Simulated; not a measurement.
A calculation on 1T (CdI2-type) ZrS2 returned lattice constant a 3.578 Å, lattice parameter c 5.539 Å.

For reference: lattice constant a 3.662 Å (measured, temperature not stated, no zero-point or thermal correction; as tabulated in Björkman (2014), arXiv:1406.2436); lattice parameter c 5.805 Å (measured, temperature not stated, zero-point anharmonic expansion removed (computed with revB86b-DF2); no thermal correction; as tabulated in Björkman (2014), arXiv:1406.2436).

Q: Which level of theory produced these numbers?
A) PBEsol-D3(BJ)
B) rVV10
C) r²SCAN
D) r²SCAN0

A: A, PBEsol-D3(BJ)

The others give: rVV10 3.702 Å, 5.831 Å; r²SCAN 3.691 Å, 6.097 Å; r²SCAN0 3.685 Å, 6.113 Å.

Unless a cell is named, each level is at its own relaxed cell (PBEsol-D3(BJ) 20.47, r²SCAN 23.98, r²SCAN0 23.96, rVV10 23.07 Å³/atom).

Caveats: for a layered or molecular solid the relaxed cell lies over 5 % above the published volume, where the minimum can be shallow (r²SCAN, r²SCAN0); the cell comes from a level without a dispersion term, which matters for the spacing of layers, chains or molecules (r²SCAN, r²SCAN0). The program's density-functional and Hartree–Fock values are scalar-relativistic unless marked +SOC, with PAW data made under PBE.
